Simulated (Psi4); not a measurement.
# M06-2X/def2-TZVP run of CH6Si (SMILES C[SiH3])

Aim: the energy change on altering one bond length of CH6Si at M06-2X/def2-TZVP, from 2 runs. 

The calculation is run with Psi4 1.11.

2 further runs of the same task are left out: 1 that didn't finish, 1 set aside as unsound or not needed.

**Measured values to compare with.**

From NIST CCCBDB, for the gas: dipole moment 0.74 D.

How close the calculation comes is told below.

## Step 1: The structure to begin with

CH6Si: 8 atoms, total charge 0, spin state singlet. SMILES: `C[SiH3]`. The coordinates come from a PBE0-D4/def2-TZVP relaxation.

Bond lengths: C1–Si2 1.871 Å, C1–H3 1.092 Å, C1–H4 1.092 Å, C1–H5 1.092 Å, Si2–H6 1.488 Å, Si2–H7 1.488 Å, Si2–H8 1.488 Å. Some angles: C1–Si2–H6 110.7°, C1–Si2–H7 110.7°, C1–Si2–H8 110.7°, Si2–C1–H3 110.8°, Si2–C1–H4 110.8°, Si2–C1–H5 110.8°, H6–Si2–H7 108.2°, H6–Si2–H8 108.2°, H7–Si2–H8 108.2°, H3–C1–H4 108.1°.

## Step 2: A single-point energy at M06-2X/def2-TZVP

File calc.inp:

```
memory 2.2 GB

molecule system {
  0 1
  C     -0.181500     0.239740    -0.940300
  Si     0.162420    -0.214550     0.841500
  H     -1.240470     0.112510    -1.175580
  H      0.395470    -0.391420    -1.619800
  H      0.086600     1.280720    -1.133860
  H     -0.624960     0.646220     1.765390
  H      1.605560    -0.040010     1.159870
  H     -0.203110    -1.633210     1.102780
  symmetry c1
}

set {
  basis def2-TZVP
  puream true
  e_convergence 1e-09
  d_convergence 1e-08
  scf_type pk
  dft_radial_points 99
  dft_spherical_points 590
}

E, wfn = energy('m06-2x', return_wfn=True)
print_variables()
```

The run is started by

```
$ psi4 -i calc.inp -o calc.out -n 1
```

calc.out:

```text
[...]
  Running in c1 symmetry.
[...]
  Nuclear repulsion =   62.848655984179004
[...]
  Multiplicity = 1
[...]
  Nalpha       = 13
  Nbeta        = 13
[...]
    Number of basis functions: 104
[...]
   @RKS iter   1:  -330.98945858990476   -3.37421e-01   6.15851e-03 DIIS/ADIIS
[...]
   @RKS iter  10:  -331.17592079706901   -3.69482e-12   2.92688e-09 DIIS
[...]
    Orbital Energies [Eh]
    ---------------------
    Doubly Occupied:
       1A    -66.993556     2A    -10.519917     3A     -5.534969
       4A     -3.845195     5A     -3.845195     6A     -3.845034
       7A     -0.792253     8A     -0.589711     9A     -0.477220
      10A     -0.477219    11A     -0.388911    12A     -0.388908
      13A     -0.380772
[...]
  @RKS Final Energy:  -331.17592079706901
   => Energetics <=
    Nuclear Repulsion Energy =             62.8486559841790040
    One-Electron Energy =                -580.8462713464573426
    Two-Electron Energy =                 200.4167573303836889
    DFT Exchange-Correlation Energy =     -13.5950627651743510
    Empirical Dispersion Energy =           0.0000000000000000
    VV10 Nonlocal Energy =                  0.0000000000000000
    Total Energy =                       -331.1759207970690113
[...]
 Multipole Moments:
 ------------------------------------------------------------------------------------
     Multipole            Electronic (a.u.)      Nuclear  (a.u.)        Total (a.u.)
 ------------------------------------------------------------------------------------
 L = 1.  Multiply by 2.5417464519 to convert [e a0] to [Debye]
 Dipole X            :          0.2190334           -0.2712066           -0.0521732
 Dipole Y            :         -0.2893561            0.3582950            0.0689390
 Dipole Z            :          1.1350223           -1.4052898           -0.2702675
 Magnitude           :                                                    0.2837590
[...]
```

Wall time 29 s (1 thread of Intel Xeon 6975P-C (Granite Rapids), shared host); peak memory 1.1 GiB.

## Step 3: The distorted shape: energy and forces at M06-2X/def2-TZVP

File job.dat:

```
memory 2200 MB

molecule m {
  C     -0.456629     0.603163    -2.365704
  Si     0.162420    -0.214550     0.841500
  H     -1.515599     0.475933    -2.600984
  H      0.120341    -0.027997    -3.045204
  H     -0.188529     1.644143    -2.559264
  H     -0.624960     0.646220     1.765390
  H      1.605560    -0.040010     1.159870
  H     -0.203110    -1.633210     1.102780
  symmetry c1
}

set globals {
  basis                def2-TZVP
  reference            rks
  puream               true
  e_convergence        1e-09
  d_convergence        1e-08
  scf_type             pk
  dft_radial_points    99
  dft_spherical_points 590
}

gradient("m06-2x")
```

The run is started by

```
$ psi4 -i job.dat -o job.out -n 1
```

job.out:

```text
[...]
  Running in c1 symmetry.
[...]
  Nuclear repulsion =   47.463556440620991
[...]
  Multiplicity = 1
[...]
  Nalpha       = 13
  Nbeta        = 13
[...]
    Number of basis functions: 104
[...]
   @RKS iter   1:  -330.67854866314991   -5.58659e-01   7.15117e-03 DIIS/ADIIS
[...]
   @RKS iter  11:  -331.01927072147686   -2.22258e-11   4.25335e-09 DIIS
[...]
    Orbital Energies [Eh]
    ---------------------
    Doubly Occupied:
       1A    -67.044796     2A    -10.554842     3A     -5.581452
       4A     -3.892510     5A     -3.890470     6A     -3.890470
       7A     -0.755089     8A     -0.612233     9A     -0.453000
      10A     -0.452998    11A     -0.418648    12A     -0.418645
      13A     -0.264444
[...]
  @RKS Final Energy:  -331.01927072147686
   => Energetics <=
    Nuclear Repulsion Energy =             47.4635564406209909
    One-Electron Energy =                -549.5468373985041808
    Two-Electron Energy =                 184.5681773864905608
    DFT Exchange-Correlation Energy =     -13.5041671500842586
    Empirical Dispersion Energy =           0.0000000000000000
    VV10 Nonlocal Energy =                  0.0000000000000000
    Total Energy =                       -331.0192707214768575
[...]
 Multipole Moments:
 ------------------------------------------------------------------------------------
     Multipole            Electronic (a.u.)      Nuclear  (a.u.)        Total (a.u.)
 ------------------------------------------------------------------------------------
 L = 1.  Multiply by 2.5417464519 to convert [e a0] to [Debye]
 Dipole X            :          0.5842727           -0.5378603            0.0464124
 Dipole Y            :         -0.7717998            0.7105228           -0.0612770
 Dipole Z            :          3.0272298           -2.7867843            0.2404455
 Magnitude           :                                                    0.2524342
[...]
  -Total Gradient:
     Atom            X                  Y                   Z
    ------   -----------------  -----------------  -----------------
       1        0.000442339463    -0.000596482614     0.002329632096
       2        0.004045457713    -0.005345913830     0.020969509132
       3       -0.000286753887     0.004288853697    -0.014932117850
       4       -0.004472350791     0.005573646082    -0.013796063681
       5       -0.003679833212     0.001307358531    -0.015029563933
       6       -0.000164630799    -0.000083297522     0.007530005524
       7        0.003573401689    -0.001233045865     0.006515634967
       8        0.000544893913    -0.003896119792     0.006426794348
[...]
```

Run time: 31 s. Hardware: 1 thread of Intel Xeon 6975P-C (Granite Rapids), shared host; peak memory 1.1 GiB.

## Step 4: What came out

Level: M06-2X/def2-TZVP.

```
                                                          quantity          value
                                         first shape: total energy  -331.17592 Eh
                                        first shape: dipole moment         0.72 D
                                          first shape: HOMO energy      -10.36 eV
                                          first shape: LUMO energy        1.37 eV
                                        first shape: HOMO–LUMO gap       11.73 eV
                                     distorted shape: total energy  -331.01927 Eh
                                    distorted shape: dipole moment         0.64 D
                                      distorted shape: HOMO energy       -7.20 eV
                                      distorted shape: LUMO energy       -2.30 eV
                                    distorted shape: HOMO–LUMO gap        4.89 eV
                         distorted shape: largest force on an atom     1.132 eV/Å
energy change with the C1–Si2 bond stretched from 1.871 to 3.367 Å       4.263 eV
```

In words: With the C1–Si2 bond stretched from 1.871 to 3.367 Å the energy rises by 4.26 eV (98 kcal/mol). The first shape isn't relaxed at this level, so the change isn't measured from a minimum. A restricted reference can't describe the breaking bond well at this length. The measured dipole moment is 0.74 D (NIST CCCBDB); the computed value is 0.02 D (2.5 %) too low.
